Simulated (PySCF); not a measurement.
# The bond of Li₂, level by level

One job finds the state of Li₂, follows it along the bond with each method and fits the curves.

Method: Li jorge-DZP-DKH, spin-free X2C with a Gaussian nucleus; program: PySCF 2.14.0.

## (1) The job

Settings of the job:

```yaml
atoms: Li, Li
charge: 0
basis: Li jorge-DZP-DKH
Hamiltonian: spin-free X2C with a Gaussian nucleus
basis_functions: 30
electrons_treated: 6
masses_in_u: 7.0160, 7.0160
levels: PBE0, PBE, r²SCAN, MN15, TPSSh, B2PLYP, ωB97X, HF, MP2, SCS-MP2, CCSD, CCSD(T)
grid: 80 radial by 434 angular points
occupations: held fixed by the projection of orbital angular momentum
dissociation_limit: Li + Li, each in its ground configuration
starting_distance_in_angstrom: 2.570
values_of_2S_to_try: 0, 2
```

The runs that follow: PBE0 along the bond; Excited determinants; PBE; r²SCAN; MN15; TPSSh (hybrid meta-GGA); B2PLYP; ωB97X; RHF; Adding correlation.

What does the calculation give? Wanted: for each run, Re; ωe; De.

**Answer**, as computed:

Lowest PBE0 solution found, without spin–orbit coupling: ¹Σg⁺ (singlet), closed shell. State 2 has its PBE0 minimum 0.75 eV higher. State 3 has its PBE0 minimum 1.20 eV higher. The other levels ran on the lowest alone.

| level | Re (Å) | ωe (cm⁻¹) | De (eV) |
| --- | --- | --- | --- |
| RHF | 2.797 | 334 | 0.159 |
| RHF-MP2 | 2.765 | 335 | 0.69 |
| RHF-SCS-MP2 | 2.761 | 335 | 0.79 |
| RHF-CCSD | 2.714 | 341 | 1.01 |
| RHF-CCSD(T) | 2.713 | 341 | 1.01 |
| PBE | 2.742 | 328 | 0.84 |
| r²SCAN | 2.766 | 331 | 0.78 |
| TPSSh | 2.760 | 332 | 0.96 |
| PBE0 | 2.742 | 336 | 0.81 |
| MN15 | 2.567 | 369 | 1.16 |
| ωB97X | 2.756 | 344 | 0.90 |
| B2PLYP | 2.726 | 338 | 0.87 |
| measured | 2.6729 | 351.43 | n/a |

De is counted to Li + Li in their ground configurations.

Measured values: Huber and Herzberg, Constants of Diatomic Molecules, 1979.

Differences from the measured constants:

| level | Re (mÅ) | ωe (%) |
| --- | --- | --- |
| RHF | +124 | -4.9 |
| RHF-MP2 | +93 | -4.8 |
| RHF-SCS-MP2 | +88 | -4.8 |
| RHF-CCSD | +41 | -3.0 |
| RHF-CCSD(T) | +40 | -3.1 |
| PBE | +69 | -6.6 |
| r²SCAN | +93 | -5.9 |
| TPSSh | +87 | -5.4 |
| PBE0 | +69 | -4.3 |
| MN15 | -106 | +4.9 |
| ωB97X | +83 | -2.0 |
| B2PLYP | +53 | -3.8 |

In words: Against the measured constants, the bond length is nearest at RHF-CCSD(T) (+40 mÅ) and farthest at RHF (+124 mÅ); the wavenumber is nearest at ωB97X (-2.0 %) and farthest at PBE (-6.6 %). In a basis this small the correlated methods are far from their limit, so the ranking is that of method and basis together. Among the levels with a De in the table, it runs from 0.159 eV (RHF) to 1.16 eV (MN15).

B2PLYP dipoles, levels and charges come from its SCF part alone.

**Sources of the measured values.**

From Huber and Herzberg, Constants of Diatomic Molecules, 1979, for the gas: bond length Re 2.6729 Å; harmonic wavenumber ωe 351.43 cm⁻¹.
